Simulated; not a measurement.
## Spinel ZnGa2O4

Calculation: r²SCAN (plane waves, PAW).

Numerical settings: plane-wave cutoff 500 eV, 6×6×6 k mesh, gaussian smearing 0.02 eV, scalar-relativistic PAW data made under PBE.

Cell: relaxed at this level.

```
Quantity                                 Result
------------------  ---------------------------
volume per atom                   10.31 Å³/atom
lattice constant a                      8.328 Å
band gap            3.25 eV (on the SCF k mesh)
```

Measured, for comparison: equilibrium volume per atom 10.34 Å³/atom, lattice constant a 8.336 Å (temperature not stated, no zero-point or thermal correction; as tabulated in Errandonea et al. (2009), arXiv:1005.0264). Computed (rounded) less measured: equilibrium volume per atom -0.3 %, lattice constant a -0.1 %.

Spin–orbit coupling is not included.

The program is a first-principles code.
